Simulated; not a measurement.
# AlP+ (quartet): correlated methods under varied settings at distance Al1–P2 = 4.025 Å

Aim: run AlP+ (quartet) at one geometry under a spread of methods and options, and see what each costs and gives.

Computed with an electronic-structure code, Gaussian basis. Level: the settings change from run to run.

25 further runs of the same task are left out: 6 for a known fault of the program, 12 that didn't finish, 7 set aside as unsound or not needed. Runs told in other sessions of the task aren't counted.

### Step 1. What is computed

The geometry derives from a PBE0/def2-TZVP stationary point (not a proven minimum). One bond is set to the value named and the two fragments are kept rigid.

2 atoms, charge 1, spin multiplicity 4.

Atoms are counted from 1 here; the program's logs count them from 0.

No contacts short enough for the rule that draws bonds.

### Step 2. HF (UHF)/def2-mTZVP

in.yaml reads:

```yaml
crystal:
  periodic: [false, false, false]
  atoms:
    - {symbol: Al, position_ang: [0.000000, 0.000000, 0.000000]}
    - {symbol: P, position_ang: [0.000000, 0.000000, 4.025000]}
basis:
  gaussian: {orbitals: def2-mTZVP}
total_charge: 1
magnetization: {spin_polarized: true, initial_magnetization: 3}
hamiltonian: {xc: hf}
scf: {lower_state_search: off}
output: {orbitals: {seedname: orbitals}}
```

The run is started by

```
$ dft run in.yaml --threads 1 --pin off --events-out ev --progress --plain --max-ram 2393MiB
```

Output:

```text
Functional definition: HF
  name "HF"
  cite "Fock, Z. Phys. 61, 126 (1930) doi:10.1007/BF01340294"
  parent pbe
  exchange = exact_x
  correlation = 0
these checks for a lower state are left out or cut short: stability, starts, cluster_reference, orbital_swaps, neighbouring_geometries, increment
365 factors; integrals over basis functions are off by at most 5.1e-4 eV
mean field evaluation 1: about -15846.5537 eV, gradient 8.3e0 eV
mean field evaluation 2: about -15846.5927 eV, gradient 8.2e0 eV
mean field evaluation 4: about -15847.3834 eV, gradient 6.2e-1 eV
mean field evaluation 8: about -15847.3932 eV, gradient 1.1e-1 eV
mean field evaluation 16: about -15847.3937 eV, gradient 2.1e-6 eV
mean field -15847.39367139 eV, -582.3809756745 hartree, gradient 2.1e-6 eV, S^2 3.751400; 0 other end points of the search recorded, 0 dependent functions left out
reference -15847.39367139 eV, -582.3809756745 hartree; 15, 12 occupied and 29, 32 virtual orbitals, 365 factors
Total energy: -15847.39367139 eV, -582.3809756745 hartree
Checks for a lower state left out: stability, starts, cluster_reference, orbital_swaps, neighbouring_geometries, increment
```

It took 0.12 s on 1 thread of AMD EPYC 9R45, shared host.

From the report: ⟨S²⟩ of the determinant 3.751 (pure quartet: 3.75).

### Step 3. CCSDT on UHF/6-31G*

in.yaml reads:

```yaml
crystal:
  periodic: [false, false, false]
  atoms:
    - {symbol: Al, position_ang: [0.000000, 0.000000, 0.000000]}
    - {symbol: P, position_ang: [0.000000, 0.000000, 4.025000]}
basis:
  gaussian: {orbitals: "6-31G*"}
total_charge: 1
magnetization: {spin_polarized: true, initial_magnetization: 3}
hamiltonian: {pseudopotentials: {relativity: none}}
correlation: {method: ccsdt, electrons: outside_noble_gas, diis_vectors: 4}
scf: {lower_state_search: full}
```

Launched as before.

Output, cut to the lines that bear on the results:

```text
Functional definition: HF
  name "HF"
  cite "Fock, Z. Phys. 61, 126 (1930) doi:10.1007/BF01340294"
  parent pbe
[...]
556 factors; integrals over basis functions are off by at most 1.8e-7 eV
[...]
mean field -15846.43825158 eV, -582.3458646439 hartree, gradient 3.4e-6 eV, S^2 3.751542; 6 other end points of the search recorded, 0 dependent functions left out
10 core orbitals not correlated: weight in the atoms' cores, before any rotation towards them, 1.000 or more for the frozen orbitals, at most 0.000 for the correlated occupied ones
reference -15846.43825158 eV, -582.3458646439 hartree; 5, 2 occupied and 23, 26 virtual orbitals, 556 factors
second order -2.27226450 eV of doubles, -0.00000000 eV of singles
cycle   1  -2.81510348 eV  change   -5.4e-1 eV  update   7.0e-2
[...]
cycle  21  -3.10115610 eV  change    3.6e-8 eV  update   4.7e-7
Total energy: -15849.53940768 eV, -582.4598300286 hartree
```

Wall time 1.2 s (1 thread of AMD EPYC 9R45, shared host).

From the report: ⟨S²⟩ of the determinant 3.752 (pure quartet: 3.75); correlation -3.1012 eV; T1 0.009; largest double amplitude 0.11.

### Step 4. BCCD(T) on ROHF/cc-pVDZ

in.yaml reads:

```yaml
crystal:
  periodic: [false, false, false]
  atoms:
    - {symbol: Al, position_ang: [0.000000, 0.000000, 0.000000]}
    - {symbol: P, position_ang: [0.000000, 0.000000, 4.025000]}
basis:
  gaussian: {orbitals: cc-pVDZ}
total_charge: 1
magnetization: {spin_polarized: false, initial_magnetization: 3}
hamiltonian: {pseudopotentials: {relativity: scalar}}
correlation: {method: bccd_t, electrons: outside_noble_gas}
accuracy: high
output: {forces: true}
```

Same command.

Output, cut to the lines that bear on the results:

```text
Functional definition: HF
  name "HF"
  cite "Fock, Z. Phys. 61, 126 (1930) doi:10.1007/BF01340294"
  parent pbe
[...]
660 factors; integrals over basis functions are off by at most 3.1e-9 eV
[...]
mean field -15878.00552929 eV, -583.5059407026 hartree, gradient 1.2e-8 eV, S^2 3.750000; 0 other end points of the search recorded, 0 dependent functions left out
[...]
10 core orbitals not correlated: weight in the atoms' cores, before any rotation towards them, 1.000 or more for the frozen orbitals, at most 0.000 for the correlated occupied ones
reference -15878.00552929 eV, -583.5059407026 hartree; 5, 2 occupied and 21, 24 virtual orbitals, 660 factors
second order -2.43830805 eV of doubles, -0.00131438 eV of singles
cycle   1  -3.03374887 eV  change   -5.9e-1 eV  update   7.0e-2
[...]
cycle  24  -3.28506605 eV  change  -2.8e-10 eV  update  4.8e-10
perturbative correction -0.03412499 eV, -0.0012540702 hartree
[...]
Total energy: -15881.32472032 eV, -583.6279187233 hartree
Relativity: scalar
Atom 0 at     0.000000     0.000000     0.000000 Å, force     0.000000     0.000000     0.132854 eV/Å
Atom 1 at     0.000000     0.000000     4.025000 Å, force    -0.000000    -0.000000    -0.132854 eV/Å
Dipole moment:    -0.000000    -0.000000    -1.888059 e Å
```

It took 1.4 s on 1 thread of AMD EPYC 9R45, shared host.

From the report: correlation -3.3192 eV; largest double amplitude 0.11.

### Step 5. MP2 on UHF/aug-cc-pVDZ

in.yaml reads:

```yaml
crystal:
  periodic: [false, false, false]
  atoms:
    - {symbol: Al, position_ang: [0.000000, 0.000000, 0.000000]}
    - {symbol: P, position_ang: [0.000000, 0.000000, 4.025000]}
basis:
  gaussian: {orbitals: aug-cc-pVDZ}
total_charge: 1
magnetization: {spin_polarized: true, initial_magnetization: 3}
correlation: {method: mp2, electrons: outside_noble_gas}
```

Launched as before.

Output:

```text
Functional definition: HF
  name "HF"
  cite "Fock, Z. Phys. 61, 126 (1930) doi:10.1007/BF01340294"
  parent pbe
  exchange = exact_x
  correlation = 0
553 factors; integrals over basis functions are off by at most 3.9e-4 eV
mean field evaluation 1: about -15846.7139 eV, gradient 7.4e0 eV
mean field evaluation 2: about -15846.7157 eV, gradient 7.3e0 eV
mean field evaluation 4: about -15847.4352 eV, gradient 4.9e-1 eV
mean field evaluation 8: about -15847.4409 eV, gradient 1.3e-3 eV
mean field evaluation 16: about -15847.4402 eV, gradient 1.0e-1 eV
mean field -15847.44089735 eV, -582.3827111965 hartree, gradient 8.5e-7 eV, S^2 3.751526; 4 other end points of the search recorded, 0 dependent functions left out
10 core orbitals not correlated: weight in the atoms' cores, before any rotation towards them, 1.000 or more for the frozen orbitals, at most 0.000 for the correlated occupied ones
reference -15847.44089735 eV, -582.3827111965 hartree; 5, 2 occupied and 39, 42 virtual orbitals, 553 factors
second order -2.54315274 eV of doubles, -0.00000000 eV of singles
Total energy: -15849.98405009 eV, -582.4761703357 hartree
```

Run time: 0.36 s. Hardware: 1 thread of AMD EPYC 9R45, shared host.

From the report: ⟨S²⟩ of the determinant 3.752 (pure quartet: 3.75).

### Step 6. NEVPT2(3,6)/def2-SVP

in.yaml reads:

```yaml
crystal:
  periodic: [false, false, false]
  atoms:
    - {symbol: Al, position_ang: [0.000000, 0.000000, 0.000000]}
    - {symbol: P, position_ang: [0.000000, 0.000000, 4.025000]}
basis:
  gaussian: {orbitals: def2-SVP}
total_charge: 1
magnetization: {spin_polarized: false, initial_magnetization: 3}
correlation: {method: sc_nevpt2, electrons: outside_noble_gas, active_space: {window: {electrons: 3, orbitals: 6}}}
output: {forces: true}
```

Launched as before.

Output, cut to the lines that bear on the results:

```text
Functional definition: HF
  name "HF"
  cite "Fock, Z. Phys. 61, 126 (1930) doi:10.1007/BF01340294"
  parent pbe
[...]
318 factors; integrals over basis functions are off by at most 1.9e-4 eV
[...]
mean field -15842.10117189 eV, -582.1864799049 hartree, gradient 3.0e-6 eV, S^2 3.750000; 0 other end points of the search recorded, 0 dependent functions left out
reference -15842.10117189 eV, -582.1864799049 hartree; 15, 12 occupied and 21, 24 virtual orbitals, 318 factors
state -15842.29678045 eV, -582.1936683870 hartree
state -15842.29678045 eV, -582.1936683870 hartree; corrected -15844.53681946 eV, -582.2759883022 hartree
[...]
Total energy: -15844.53681946 eV, -582.2759883022 hartree
Atom 0 at     0.000000     0.000000     0.000000 Å, force     0.000000     0.000000     0.103189 eV/Å
Atom 1 at     0.000000     0.000000     4.025000 Å, force     0.000000    -0.000000    -0.103189 eV/Å
Dipole moment:     0.000000     0.000000    -1.909837 e Å
```

It took 0.39 s on 1 thread of AMD EPYC 9R45, shared host.

From the report: 8 determinants; active occupations 1.00, 1.00, 1.00, 0.00, 0.00, 0.00.

### Step 7. CCSDT on ROHF/cc-pVDZ

in.yaml reads:

```yaml
crystal:
  periodic: [false, false, false]
  atoms:
    - {symbol: Al, position_ang: [0.000000, 0.000000, 0.000000]}
    - {symbol: P, position_ang: [0.000000, 0.000000, 4.025000]}
basis:
  gaussian: {orbitals: cc-pVDZ}
total_charge: 1
magnetization: {spin_polarized: false, initial_magnetization: 3}
correlation: {method: ccsdt, electrons: valence}
scf: {lower_state_search: full}
```

Same command.

Output, cut to the lines that bear on the results:

```text
Functional definition: HF
  name "HF"
  cite "Fock, Z. Phys. 61, 126 (1930) doi:10.1007/BF01340294"
  parent pbe
[...]
639 factors; integrals over basis functions are off by at most 1.4e-7 eV
[...]
mean field -15847.39362638 eV, -582.3809740204 hartree, gradient 2.8e-6 eV, S^2 3.750000; 6 other end points of the search recorded, 0 dependent functions left out
10 core orbitals not correlated: weight in the atoms' cores, before any rotation towards them, 1.000 or more for the frozen orbitals, at most 0.000 for the correlated occupied ones
reference -15847.39362638 eV, -582.3809740204 hartree; 5, 2 occupied and 21, 24 virtual orbitals, 639 factors
second order -2.43800566 eV of doubles, -0.00139952 eV of singles
cycle   1  -3.03263430 eV  change   -5.9e-1 eV  update   7.2e-2
[...]
cycle  20  -3.33016699 eV  change   -3.9e-8 eV  update   5.4e-7
Total energy: -15850.72379337 eV, -582.5033554000 hartree
```

It took 1.3 s on 1 thread of AMD EPYC 9R45, shared host.

From the report: correlation -3.3302 eV; T1 0.008; largest double amplitude 0.11.

### Step 8. CASSCF(7,6)/STO-3G

in.yaml reads:

```yaml
crystal:
  periodic: [false, false, false]
  atoms:
    - {symbol: Al, position_ang: [0.000000, 0.000000, 0.000000]}
    - {symbol: P, position_ang: [0.000000, 0.000000, 4.025000]}
basis:
  gaussian: {orbitals: STO-3G}
total_charge: 1
magnetization: {spin_polarized: false, initial_magnetization: 3}
correlation: {active_space: {window: {electrons: 7, orbitals: 6}, states: [{multiplicity: 4, weights: [0.5, 1, 1]}]}}
```

Launched as before.

Output:

```text
Functional definition: HF
  name "HF"
  cite "Fock, Z. Phys. 61, 126 (1930) doi:10.1007/BF01340294"
  parent pbe
  exchange = exact_x
  correlation = 0
267 factors; integrals over basis functions are off by at most 2.3e-8 eV
mean field evaluation 1: about -15666.8664 eV, gradient 4.2e0 eV
mean field evaluation 2: about -15666.8670 eV, gradient 4.2e0 eV
mean field evaluation 4: about -15666.9633 eV, gradient 4.6e-1 eV
mean field evaluation 8: about -15666.9696 eV, gradient 9.1e-5 eV
mean field -15666.96964745 eV, -575.7505150904 hartree, gradient 9.4e-7 eV, S^2 3.750000; 0 other end points of the search recorded, 0 dependent functions left out
reference -15666.96964745 eV, -575.7505150904 hartree; 15, 12 occupied and 3, 6 virtual orbitals, 267 factors
state -15667.35437781 eV, -575.7646536705 hartree
state -15661.57690280 eV, -575.5523353798 hartree
state -15660.22817326 eV, -575.5027704836 hartree
Total energy: -15662.19290599 eV, -575.5749730794 hartree
```

Wall time 0.27 s (1 thread of AMD EPYC 9R45, shared host).

From the report: 90 determinants; active occupations (of the averaged states) 1.99, 1.62, 1.00, 0.98, 0.80, 0.61.

### Step 9. CCSD/cc-pVDZ

in.yaml reads:

```yaml
crystal:
  periodic: [false, false, false]
  atoms:
    - {symbol: Al, position_ang: [0.000000, 0.000000, 0.000000]}
    - {symbol: P, position_ang: [0.000000, 0.000000, 4.025000]}
basis:
  gaussian: {orbitals: cc-pVDZ}
total_charge: 1
magnetization: {spin_polarized: false, initial_magnetization: 3}
hamiltonian: {xc: {name: PBE}}
correlation: {method: ccsd, electrons: outside_noble_gas}
output: {forces: true}
```

Same command.

Output, cut to the lines that bear on the results:

```text
Functional definition: PBE
  name "PBE"
  cite "Perdew, Burke & Ernzerhof, Phys. Rev. Lett. 77, 3865 (1996) doi:10.1103/PhysRevLett.77.3865"
  parent pbe
[...]
374 factors; integrals over basis functions are off by at most 4.0e-4 eV
[...]
mean field -15867.18507457 eV, -583.1082963263 hartree, gradient 7.0e-6 eV, S^2 3.750000; 2 other end points of the search recorded, 0 dependent functions left out
[...]
10 core orbitals not correlated: weight in the atoms' cores, before any rotation towards them, 1.000 or more for the frozen orbitals, at most 0.000 for the correlated occupied ones
reference -15847.03708543 eV, -582.3678713820 hartree; 5, 2 occupied and 21, 24 virtual orbitals, 374 factors
second order -2.50092821 eV of doubles, -0.15848422 eV of singles
cycle   1  -3.24997532 eV  change   -5.9e-1 eV  update   7.5e-2
[...]
cycle  13  -3.52682033 eV  change   -2.1e-6 eV  update   1.7e-6
[...]
Total energy: -15850.56390576 eV, -582.4974796385 hartree
Atom 0 at     0.000000     0.000000     0.000000 Å, force     0.000000    -0.000000     0.120363 eV/Å
Atom 1 at     0.000000     0.000000     4.025000 Å, force    -0.000000    -0.000000    -0.120363 eV/Å
Dipole moment:     0.000000    -0.000000    -1.898062 e Å
```

Wall time 1.4 s (1 thread of AMD EPYC 9R45, shared host).

From the report: correlation -3.5268 eV; T1 0.047; largest double amplitude 0.11. The orbitals are Kohn-Sham ones, so correlation energy and T1 don't compare with those on Hartree-Fock orbitals.

### Step 10. CCSDT(Q)/B on UHF/cc-pVDZ

in.yaml reads:

```yaml
crystal:
  periodic: [false, false, false]
  atoms:
    - {symbol: Al, position_ang: [0.000000, 0.000000, 0.000000]}
    - {symbol: P, position_ang: [0.000000, 0.000000, 4.025000]}
basis:
  gaussian: {orbitals: cc-pVDZ, fitting: {mean_field: def2-universal-jkfit}}
total_charge: 1
magnetization: {spin_polarized: true, initial_magnetization: 3}
correlation: {method: ccsdt_q_b, electrons: outside_noble_gas}
output: {forces: true}
```

The command is unchanged.

Output, cut to the lines that bear on the results:

```text
Functional definition: HF
  name "HF"
  cite "Fock, Z. Phys. 61, 126 (1930) doi:10.1007/BF01340294"
  parent pbe
[...]
256 factors; integrals over basis functions are off by at most 5.1e-2 eV
[...]
mean field -15847.39658784 eV, -582.3810828519 hartree, gradient 1.1e-6 eV, S^2 3.751233; 2 other end points of the search recorded, 0 dependent functions left out
10 core orbitals not correlated: weight in the atoms' cores, before any rotation towards them, 1.000 or more for the frozen orbitals, at most 0.000 for the correlated occupied ones
reference -15847.39658784 eV, -582.3810828519 hartree; 5, 2 occupied and 21, 24 virtual orbitals, 256 factors
second order -2.43774250 eV of doubles, -0.00000000 eV of singles
cycle   1  -3.02993895 eV  change   -5.9e-1 eV  update   7.2e-2
[...]
cycle  20  -3.32758818 eV  change   -9.0e-8 eV  update   4.3e-7
perturbative correction -0.00245616 eV, -0.0000902622 hartree
[...]
Total energy: -15850.72663218 eV, -582.5034597243 hartree
Atom 0 at     0.000000     0.000000     0.000000 Å, force    -0.000000     0.000000     0.136246 eV/Å
Atom 1 at     0.000000     0.000000     4.025000 Å, force     0.000000    -0.000000    -0.136246 eV/Å
Dipole moment:     0.000000    -0.000000    -1.885088 e Å
```

Run time: 11 s. Hardware: 1 thread of AMD EPYC 9R45, shared host; peak memory 0.3 GiB.

From the report: ⟨S²⟩ of the determinant 3.751 (pure quartet: 3.75); correlation -3.3300 eV; T1 0.008; largest double amplitude 0.11.

### Step 11. The runs in one table

Where basis and cores are those of an earlier FCI/cc-pVDZ run (-15850.7268 eV), and the records show the same count of frozen orbitals and kind of state, the miss against it is given; a blank cell means that this couldn't be shown.

```tsv
level	correlated	functions	energy (eV)	from FCI (meV)	time
HF (UHF)/def2-mTZVP		44	-15847.3937		0.12 s
CCSDT on UHF/6-31G*	outside noble gas	38	-15849.5394		1.2 s
BCCD(T) on ROHF/cc-pVDZ (relativity set)	outside noble gas	36	-15881.3247		1.4 s
MP2 on UHF/aug-cc-pVDZ	outside noble gas	54	-15849.9841		0.36 s
NEVPT2(3,6)/def2-SVP	outside noble gas	36	-15844.5368		0.39 s
CCSDT on ROHF/cc-pVDZ	valence	36	-15850.7238	3.0	1.3 s
CASSCF(7,6)/STO-3G (mean of several states)		18	-15662.1929		0.27 s
CCSD/cc-pVDZ (on PBE orbitals)	outside noble gas	36	-15850.5639	162.8	1.4 s
CCSDT(Q)/B on UHF/cc-pVDZ	outside noble gas	36	-15850.7266	0.1	11 s
```

### Step 12. What came out

| quantity | value |
| --- | --- |
| runs | 9 |
| quickest | HF (UHF)/def2-mTZVP, 0.12 s |
| slowest | CCSDT(Q)/B on UHF/cc-pVDZ, 11 s |

What this shows: Total energies in different bases, with other cores or another treatment of relativity can't be set against each other. CCSDT(Q)/B on UHF/cc-pVDZ took 88 times as long as HF (UHF)/def2-mTZVP; the jobs differ in more than the method. Among the correlated runs with a miss given, it spans +0 to +163 meV. Cores frozen from Kohn-Sham orbitals shift the total energy.
